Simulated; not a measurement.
# BeMgH2+ (quartet): correlated methods under varied settings

What do other methods and options give for BeMgH2+ (quartet) at this geometry, and how long do they take?

Method: the settings change from run to run; program: unnamed code, Gaussian basis.

23 further runs of the same task are left out: 3 for a known fault of the program, 9 that didn't finish, 11 set aside as unsound or not needed. Runs told in other sessions of the task aren't counted.

### 1 What is computed

The geometry is a PBE0/def2-TZVP stationary point (not a proven minimum) of the parent state, kept for this charge and spin.

4 atoms, charge 1, spin multiplicity 4.

Atoms are counted from 1 here; the program's logs count them from 0.

Bond lengths: Be1–H3 1.420 Å, Mg2–H3 2.008 Å, Mg2–H4 1.710 Å. Angles: H3–Mg2–H4 132.1°, Be1–H3–Mg2 95.7°.

Geometry (Å):

```xyz
4

Be    0.0000   -0.0640    1.9142
Mg    0.0000   -0.0368   -0.6569
H     0.0000    1.0491    1.0318
H     0.0000    0.4099   -2.3070
```

### 2 HF (UHF)/6-31G

File in.yaml:

```yaml
crystal:
  periodic: [false, false, false]
  atoms:
    - {symbol: Be, position_ang: [0.000000, -0.064014, 1.914191]}
    - {symbol: Mg, position_ang: [0.000000, -0.036767, -0.656886]}
    - {symbol: H, position_ang: [0.000000, 1.049072, 1.031751]}
    - {symbol: H, position_ang: [0.000000, 0.409865, -2.307047]}
basis:
  gaussian: {orbitals: 6-31G, point_charges: [{charge: 1.00, position_ang: [2.808, -0.841, 0.734]}]}
total_charge: 1
magnetization: {spin_polarized: true, initial_magnetization: 3}
hamiltonian: {xc: hf}
output: {forces: true, orbitals: {seedname: orbitals}}
```

Command:

```console
$ dft run in.yaml --threads 1 --pin off --events-out ev --progress --plain --max-ram 2393MiB
```

Log:

```text
Functional definition: HF
  name "HF"
  cite "Fock, Z. Phys. 61, 126 (1930) doi:10.1007/BF01340294"
  parent pbe
  exchange = exact_x
  correlation = 0
321 factors; integrals over basis functions are off by at most 2.2e-4 eV
mean field evaluation 1: about -5844.2263 eV, gradient 7.2e0 eV
mean field evaluation 2: about -5844.2550 eV, gradient 7.2e0 eV
mean field evaluation 4: about -5845.3890 eV, gradient 1.2e0 eV
mean field evaluation 8: about -5845.4698 eV, gradient 1.2e-2 eV
mean field evaluation 16: about -5843.3800 eV, gradient 7.7e0 eV
mean field evaluation 32: about -5844.4641 eV, gradient 6.7e-2 eV
mean field evaluation 64: about -5844.4648 eV, gradient 2.6e-3 eV
mean field evaluation 96: about -5845.4154 eV, gradient 5.5e-1 eV
mean field -5845.46976078 eV, -214.8170515068 hartree, gradient 2.9e-5 eV, S^2 3.754266; 0 other end points of the search recorded, 0 dependent functions left out
the calculation of the forces begins
reference -5845.46976078 eV, -214.8170515068 hartree; 10, 7 occupied and 16, 19 virtual orbitals, 321 factors
Total energy: -5845.46976078 eV, -214.8170515068 hartree
Atom 0 at     0.000000    -0.064014     1.914191 Å, force    -0.043024     0.291521     1.417292 eV/Å
Atom 1 at     0.000000    -0.036767    -0.656886 Å, force     0.316417    -0.537953     1.702498 eV/Å
Atom 2 at     0.000000     1.049072     1.031751 Å, force    -0.350748    -0.377709    -0.359781 eV/Å
Atom 3 at     0.000000     0.409865    -2.307047 Å, force    -0.286426     0.909105    -2.858202 eV/Å
Dipole moment:    -0.868960     0.345979    -0.513841 e Å
```

It took 0.27 s on 1 thread of Arm Neoverse V2, shared host.

From the report: ⟨S²⟩ of the determinant 3.754 (pure quartet: 3.75).

### 3 MRCISD+Q(5,4)/6-31G

File in.yaml:

```yaml
crystal:
  periodic: [false, false, false]
  atoms:
    - {symbol: Be, position_ang: [0.000000, -0.064014, 1.914191]}
    - {symbol: Mg, position_ang: [0.000000, -0.036767, -0.656886]}
    - {symbol: H, position_ang: [0.000000, 1.049072, 1.031751]}
    - {symbol: H, position_ang: [0.000000, 0.409865, -2.307047]}
basis:
  gaussian: {orbitals: 6-31G}
total_charge: 1
magnetization: {spin_polarized: false, initial_magnetization: 3}
correlation: {method: fic_mrcisd_q, electrons: valence, active_space: {window: {electrons: 5, orbitals: 4}}}
```

Launched as before.

Log (excerpt; [...] marks lines left out):

```text
Functional definition: HF
  name "HF"
  cite "Fock, Z. Phys. 61, 126 (1930) doi:10.1007/BF01340294"
  parent pbe
[...]
321 factors; integrals over basis functions are off by at most 2.2e-4 eV
[...]
mean field -5848.97885656 eV, -214.9460083984 hartree, gradient 1.6e-6 eV, S^2 3.750000; 5 other end points of the search recorded, 0 dependent functions left out
reference -5848.97885656 eV, -214.9460083984 hartree; 10, 7 occupied and 16, 19 virtual orbitals, 321 factors
state -5848.97885656 eV, -214.9460083984 hartree
contracted CI cycle   1: correlation 0.00000000 eV, 0.0000000000 hartree, residual 6.79e0 eV
contracted CI cycle   2: correlation -0.85162395 eV, -0.0312966029 hartree, residual 2.27e0 eV
contracted CI cycle   3: correlation -0.91890086 eV, -0.0337689838 hartree, residual 6.61e-1 eV
contracted CI cycle   4: correlation -0.92964859 eV, -0.0341639555 hartree, residual 2.52e-1 eV
contracted CI cycle   5: correlation -0.93136825 eV, -0.0342271519 hartree, residual 1.17e-1 eV
contracted CI cycle   6: correlation -0.93165699 eV, -0.0342377629 hartree, residual 5.22e-2 eV
contracted CI cycle   7: correlation -0.93170359 eV, -0.0342394754 hartree, residual 1.81e-2 eV
contracted CI cycle   8: correlation -0.93171137 eV, -0.0342397613 hartree, residual 8.09e-3 eV
contracted CI cycle   9: correlation -0.93171262 eV, -0.0342398073 hartree, residual 2.94e-3 eV
contracted CI cycle  10: correlation -0.93171279 eV, -0.0342398135 hartree, residual 1.15e-3 eV
state -5848.97885656 eV, -214.9460083984 hartree; corrected -5849.94468092 eV, -214.9815017891 hartree
Total energy: -5849.94468092 eV, -214.9815017891 hartree
```

It took 0.48 s on 1 thread of Arm Neoverse V2, shared host.

From the report: 4 determinants; active occupations 2.00, 1.00, 1.00, 1.00.

### 4 HF (UHF)/STO-3G

File in.yaml:

```yaml
crystal:
  periodic: [false, false, false]
  atoms:
    - {symbol: Be, position_ang: [0.000000, -0.064014, 1.914191]}
    - {symbol: Mg, position_ang: [0.000000, -0.036767, -0.656886]}
    - {symbol: H, position_ang: [0.000000, 1.049072, 1.031751]}
    - {symbol: H, position_ang: [0.000000, 0.409865, -2.307047]}
basis:
  gaussian: {orbitals: STO-3G}
total_charge: 1
magnetization: {spin_polarized: true, initial_magnetization: 3}
hamiltonian: {xc: hf}
output: {forces: true, orbitals: {seedname: orbitals}}
```

Launched as before.

Log (excerpt; [...] marks lines left out):

```text
Functional definition: HF
  name "HF"
  cite "Fock, Z. Phys. 61, 126 (1930) doi:10.1007/BF01340294"
  parent pbe
[...]
165 factors; integrals over basis functions are off by at most 1.7e-3 eV
[...]
mean field -5778.09312788 eV, -212.3410059173 hartree, gradient 1.2e-5 eV, S^2 3.754189; 0 other end points of the search recorded, 0 dependent functions left out
[...]
reference -5778.09312788 eV, -212.3410059173 hartree; 10, 7 occupied and 6, 9 virtual orbitals, 165 factors
Total energy: -5778.09312788 eV, -212.3410059173 hartree
Atom 0 at     0.000000    -0.064014     1.914191 Å, force    -0.000000     0.811123    -1.900260 eV/Å
Atom 1 at     0.000000    -0.036767    -0.656886 Å, force    -0.000000    -1.133181     3.525578 eV/Å
Atom 2 at     0.000000     1.049072     1.031751 Å, force    -0.000000    -0.510866     0.817392 eV/Å
Atom 3 at     0.000000     0.409865    -2.307047 Å, force     0.000000     0.832925    -2.442709 eV/Å
Dipole moment:     0.000000    -0.005472    -1.192717 e Å
```

Wall time 0.12 s (1 thread of Arm Neoverse V2, shared host).

From the report: ⟨S²⟩ of the determinant 3.754 (pure quartet: 3.75).

### 5 NEVPT2(3,6)/6-31G

File in.yaml:

```yaml
crystal:
  periodic: [false, false, false]
  atoms:
    - {symbol: Be, position_ang: [0.000000, -0.064014, 1.914191]}
    - {symbol: Mg, position_ang: [0.000000, -0.036767, -0.656886]}
    - {symbol: H, position_ang: [0.000000, 1.049072, 1.031751]}
    - {symbol: H, position_ang: [0.000000, 0.409865, -2.307047]}
basis:
  gaussian: {orbitals: 6-31G}
total_charge: 1
magnetization: {spin_polarized: false, initial_magnetization: 3}
hamiltonian: {pseudopotentials: {relativity: none}}
correlation: {method: sc_nevpt2, electrons: outside_noble_gas, active_space: {window: {electrons: 3, orbitals: 6}}}
scf: {lower_state_search: off}
```

Launched as before.

Log (excerpt; [...] marks lines left out):

```text
Functional definition: HF
  name "HF"
  cite "Fock, Z. Phys. 61, 126 (1930) doi:10.1007/BF01340294"
  parent pbe
[...]
321 factors; integrals over basis functions are off by at most 2.2e-4 eV
[...]
mean field -5848.97885656 eV, -214.9460083984 hartree, gradient 1.6e-6 eV, S^2 3.750000; 0 other end points of the search recorded, 0 dependent functions left out
reference -5848.97885656 eV, -214.9460083984 hartree; 10, 7 occupied and 16, 19 virtual orbitals, 321 factors
state -5849.03859493 eV, -214.9482037430 hartree
state -5849.03859493 eV, -214.9482037430 hartree; corrected -5849.58623136 eV, -214.9683290106 hartree
Total energy: -5849.58623136 eV, -214.9683290106 hartree
Checks for a lower state left out: stability, starts, cluster_reference, orbital_swaps, neighbouring_geometries, increment
```

It took 0.51 s on 1 thread of Arm Neoverse V2, shared host.

From the report: 20 determinants; active occupations 1.00, 0.99, 0.99, 0.01, 0.01, 0.00.

### 6 CISD/6-31G*

in.yaml, as its differences from that of step 5:

```diff
@@ -8,3 +8,3 @@
 basis:
-  gaussian: {orbitals: 6-31G}
+  gaussian: {orbitals: "6-31G*"}
 total_charge: 1
@@ -12,3 +12,3 @@
 hamiltonian: {pseudopotentials: {relativity: none}}
-correlation: {method: sc_nevpt2, electrons: outside_noble_gas, active_space: {window: {electrons: 3, orbitals: 6}}}
-scf: {lower_state_search: off}
+correlation: {active_space: {ras: {orbitals: [1, 3, 28], electrons: 5, max_holes: 2, max_particles: 2}, fixed_orbitals: true}}
+output: {forces: true}
```

Same command.

Log (excerpt; [...] marks lines left out):

```text
Functional definition: HF
  name "HF"
  cite "Fock, Z. Phys. 61, 126 (1930) doi:10.1007/BF01340294"
  parent pbe
[...]
340 factors; integrals over basis functions are off by at most 7.2e-4 eV
[...]
mean field -5849.36576027 eV, -214.9602268474 hartree, gradient 1.0e-6 eV, S^2 3.750000; 5 other end points of the search recorded, 0 dependent functions left out
reference -5849.36576027 eV, -214.9602268474 hartree; 10, 7 occupied and 28, 31 virtual orbitals, 340 factors
state -5850.49422378 eV, -215.0016971165 hartree
[...]
Total energy: -5850.49422378 eV, -215.0016971165 hartree
Atom 0 at     0.000000    -0.064014     1.914191 Å, force    -0.000000    -0.135792     0.493707 eV/Å
Atom 1 at     0.000000    -0.036767    -0.656886 Å, force    -0.000000    -0.986948     2.610651 eV/Å
Atom 2 at     0.000000     1.049072     1.031751 Å, force     0.000000     0.177940    -0.325043 eV/Å
Atom 3 at     0.000000     0.409865    -2.307047 Å, force     0.000000     0.944800    -2.779315 eV/Å
Dipole moment:    -0.000000     0.281519    -0.764134 e Å
```

Wall time 0.93 s (1 thread of Arm Neoverse V2, shared host).

From the report: 7,432 determinants.

### 7 CASSCF(13,8)/6-31G

File in.yaml:

```yaml
crystal:
  periodic: [false, false, false]
  atoms:
    - {symbol: Be, position_ang: [0.000000, -0.064014, 1.914191]}
    - {symbol: Mg, position_ang: [0.000000, -0.036767, -0.656886]}
    - {symbol: H, position_ang: [0.000000, 1.049072, 1.031751]}
    - {symbol: H, position_ang: [0.000000, 0.409865, -2.307047]}
basis:
  gaussian: {orbitals: 6-31G, point_charges: [{charge: 0.50, position_ang: [4.376, -0.152, -0.648]}]}
total_charge: 1
magnetization: {spin_polarized: false, initial_magnetization: 3}
correlation: {active_space: {window: {electrons: 13, orbitals: 8}}}
scf: {lower_state_search: light}
output: {forces: true}
```

Same command.

Log (excerpt; [...] marks lines left out):

```text
Functional definition: HF
  name "HF"
  cite "Fock, Z. Phys. 61, 126 (1930) doi:10.1007/BF01340294"
  parent pbe
[...]
321 factors; integrals over basis functions are off by at most 2.2e-4 eV
[...]
mean field -5847.40071069 eV, -214.8880126075 hartree, gradient 1.2e-6 eV, S^2 3.750000; 3 other end points of the search recorded, 0 dependent functions left out
reference -5847.40071069 eV, -214.8880126075 hartree; 10, 7 occupied and 16, 19 virtual orbitals, 321 factors
state -5847.40095174 eV, -214.8880214658 hartree
[...]
Total energy: -5847.40095174 eV, -214.8880214658 hartree
Atom 0 at     0.000000    -0.064014     1.914191 Å, force    -0.021738     0.096812     1.056263 eV/Å
Atom 1 at     0.000000    -0.036767    -0.656886 Å, force    -0.047100    -0.963247     2.265558 eV/Å
Atom 2 at     0.000000     1.049072     1.031751 Å, force    -0.092370    -0.144921    -0.350686 eV/Å
Atom 3 at     0.000000     0.409865    -2.307047 Å, force    -0.149996     1.057645    -2.979914 eV/Å
Dipole moment:    -0.242127     0.314706    -0.561465 e Å
```

Run time: 0.66 s. Hardware: 1 thread of Arm Neoverse V2, shared host.

From the report: 56 determinants; active occupations 2.00, 2.00, 2.00, 2.00, 2.00, 1.00, 1.00, 1.00.

### 8 BCCD(T) on ROHF/6-31G

File in.yaml:

```yaml
crystal:
  periodic: [false, false, false]
  atoms:
    - {symbol: Be, position_ang: [0.000000, -0.064014, 1.914191]}
    - {symbol: Mg, position_ang: [0.000000, -0.036767, -0.656886]}
    - {symbol: H, position_ang: [0.000000, 1.049072, 1.031751]}
    - {symbol: H, position_ang: [0.000000, 0.409865, -2.307047]}
basis:
  gaussian: {orbitals: 6-31G}
total_charge: 1
magnetization: {spin_polarized: false, initial_magnetization: 3}
correlation: {method: bccd_t, electrons: outside_noble_gas}
accuracy: high
```

Same command.

Log (excerpt; [...] marks lines left out):

```text
Functional definition: HF
  name "HF"
  cite "Fock, Z. Phys. 61, 126 (1930) doi:10.1007/BF01340294"
  parent pbe
[...]
600 factors; integrals over basis functions are off by at most 3.1e-9 eV
[...]
mean field -5848.97901050 eV, -214.9460140553 hartree, gradient 9.7e-8 eV, S^2 3.750000; 10 other end points of the search recorded, 0 dependent functions left out
[...]
determinant -5848.97901050 eV, -214.9460140553 hartree, with singles and doubles -5849.82451847 eV, -214.9770859005 hartree
determinant -5847.56474790 eV, -214.8940408637 hartree, with singles and doubles -5848.58395411 eV, -214.9314960010 hartree
determinant -5846.17013218 eV, -214.8427896810 hartree, with singles and doubles -5847.09360988 eV, -214.8767268608 hartree
determinant -5846.09489257 eV, -214.8400246764 hartree, with singles and doubles -5847.48011819 eV, -214.8909307792 hartree
[...]
determinant -5848.97901050 eV, -214.9460140553 hartree, with singles and doubles -5849.84066613 eV, -214.9776793159 hartree
determinant -5847.56474790 eV, -214.8940408637 hartree, with singles and doubles -5848.59703184 eV, -214.9319765987 hartree
determinant -5846.17013218 eV, -214.8427896810 hartree, with singles and doubles -5847.09304752 eV, -214.8767061942 hartree
6 core orbitals not correlated: weight in the atoms' cores, before any rotation towards them, 1.000 or more for the frozen orbitals, at most 0.000 for the correlated occupied ones
reference -5848.97901050 eV, -214.9460140553 hartree; 4, 1 occupied and 16, 19 virtual orbitals, 600 factors
second order -0.55912392 eV of doubles, -0.00898441 eV of singles
cycle   1  -0.86336419 eV  change   -1.7e-3 eV  update   4.5e-3
[...]
cycle  22  -0.86179687 eV  change  -2.5e-10 eV  update  5.2e-10
perturbative correction -0.01887313 eV, -0.0006935746 hartree
Total energy: -5849.85968049 eV, -214.9783780806 hartree
```

Wall time 1.3 s (1 thread of Arm Neoverse V2, shared host).

From the report: correlation -0.8807 eV; largest double amplitude 0.04.

### 9 CCSD on UHF/6-31G*

in.yaml, as its differences from that of step 8:

```diff
@@ -8,6 +8,5 @@
 basis:
-  gaussian: {orbitals: 6-31G}
+  gaussian: {orbitals: "6-31G*"}
 total_charge: 1
-magnetization: {spin_polarized: false, initial_magnetization: 3}
-correlation: {method: bccd_t, electrons: outside_noble_gas}
-accuracy: high
+magnetization: {spin_polarized: true, initial_magnetization: 3}
+correlation: {method: ccsd, electrons: outside_noble_gas}
```

The command is unchanged.

Log (excerpt; [...] marks lines left out):

```text
Functional definition: HF
  name "HF"
  cite "Fock, Z. Phys. 61, 126 (1930) doi:10.1007/BF01340294"
  parent pbe
[...]
340 factors; integrals over basis functions are off by at most 7.2e-4 eV
[...]
mean field -5849.38888358 eV, -214.9610766133 hartree, gradient 1.1e-6 eV, S^2 3.753788; 6 other end points of the search recorded, 0 dependent functions left out
determinant -5849.38888358 eV, -214.9610766133 hartree, with singles and doubles -5850.48163496 eV, -215.0012344860 hartree
determinant -5847.96391017 eV, -214.9087098066 hartree, with singles and doubles -5849.26355400 eV, -214.9564708364 hartree
determinant -5846.70865634 eV, -214.8625800789 hartree, with singles and doubles -5848.15027009 eV, -214.9155584070 hartree
determinant -5846.49841950 eV, -214.8548540177 hartree, with singles and doubles -5847.61519950 eV, -214.8958949256 hartree
6 core orbitals not correlated: weight in the atoms' cores, before any rotation towards them, 1.000 or more for the frozen orbitals, at most 0.000 for the correlated occupied ones
reference -5849.38888358 eV, -214.9610766133 hartree; 4, 1 occupied and 28, 31 virtual orbitals, 340 factors
second order -0.77097374 eV of doubles, -0.00000000 eV of singles
cycle   1  -1.09019577 eV  change   -5.2e-2 eV  update   1.8e-2
[...]
cycle  11  -1.10672791 eV  change    2.4e-6 eV  update   4.2e-6
Total energy: -5850.49561149 eV, -215.0017481138 hartree
```

Wall time 0.78 s (1 thread of Arm Neoverse V2, shared host).

From the report: ⟨S²⟩ of the determinant 3.754 (pure quartet: 3.75); correlation -1.1067 eV; T1 0.030; largest double amplitude 0.04.

### 10 CISDT/def2-mTZVP

in.yaml, as its differences from that of step 9:

```diff
@@ -8,5 +8,6 @@
 basis:
-  gaussian: {orbitals: "6-31G*"}
+  gaussian: {orbitals: def2-mTZVP}
 total_charge: 1
-magnetization: {spin_polarized: true, initial_magnetization: 3}
-correlation: {method: ccsd, electrons: outside_noble_gas}
+magnetization: {spin_polarized: false, initial_magnetization: 3}
+correlation: {active_space: {ras: {orbitals: [1, 3, 21], electrons: 5, max_holes: 3, max_particles: 3}, fixed_orbitals: true}}
+output: {forces: true}
```

Same command.

Log (excerpt; [...] marks lines left out):

```text
Functional definition: HF
  name "HF"
  cite "Fock, Z. Phys. 61, 126 (1930) doi:10.1007/BF01340294"
  parent pbe
[...]
366 factors; integrals over basis functions are off by at most 2.4e-4 eV
[...]
mean field -5849.39864919 eV, -214.9614354930 hartree, gradient 2.5e-6 eV, S^2 3.750000; 3 other end points of the search recorded, 0 dependent functions left out
reference -5849.39864919 eV, -214.9614354930 hartree; 10, 7 occupied and 21, 24 virtual orbitals, 366 factors
state -5850.30746201 eV, -214.9948337480 hartree
[...]
Total energy: -5850.30746201 eV, -214.9948337480 hartree
Atom 0 at     0.000000    -0.064014     1.914191 Å, force    -0.000000    -0.282263     0.851247 eV/Å
Atom 1 at     0.000000    -0.036767    -0.656886 Å, force    -0.000000    -1.024829     2.321309 eV/Å
Atom 2 at     0.000000     1.049072     1.031751 Å, force     0.000000     0.354717    -0.403848 eV/Å
Atom 3 at     0.000000     0.409865    -2.307047 Å, force     0.000000     0.952374    -2.768708 eV/Å
Dipole moment:     0.000000     0.170970    -0.746378 e Å
```

Run time: 1.3 s. Hardware: 1 thread of Arm Neoverse V2, shared host.

From the report: 33,549 determinants.

### 11 The runs in one table

Where basis and cores are those of an earlier FCI/6-31G run (-5849.8715 eV), and the records show the same count of frozen orbitals and kind of state, the miss against it is given; a blank cell means that this couldn't be shown.

| level | correlated | functions | energy (eV) | from FCI (meV) | time |
| --- | --- | --- | --- | --- | --- |
| HF (UHF)/6-31G (beside a point charge) |  | 26 | -5845.4698 |  | 0.27 s |
| MRCISD+Q(5,4)/6-31G | valence | 26 | -5849.9447 |  | 0.48 s |
| HF (UHF)/STO-3G |  | 16 | -5778.0931 |  | 0.12 s |
| NEVPT2(3,6)/6-31G | outside noble gas | 26 | -5849.5862 |  | 0.51 s |
| CISD/6-31G* | outside noble gas | 38 | -5850.4942 |  | 0.93 s |
| CASSCF(13,8)/6-31G (beside a point charge) |  | 26 | -5847.4010 |  | 0.66 s |
| BCCD(T) on ROHF/6-31G | outside noble gas | 26 | -5849.8597 | 11.8 | 1.3 s |
| CCSD on UHF/6-31G* | outside noble gas | 38 | -5850.4956 |  | 0.78 s |
| CISDT/def2-mTZVP | outside noble gas | 31 | -5850.3075 |  | 1.3 s |

### 12 Outcome

| quantity | value |
| --- | --- |
| runs | 9 |
| quickest | HF (UHF)/STO-3G, 0.12 s |
| slowest | BCCD(T) on ROHF/6-31G, 1.3 s |

What this shows: Total energies in different bases, with other cores or another treatment of relativity can't be set against each other. BCCD(T) on ROHF/6-31G took 11 times as long as HF (UHF)/STO-3G; the jobs differ in more than the method.
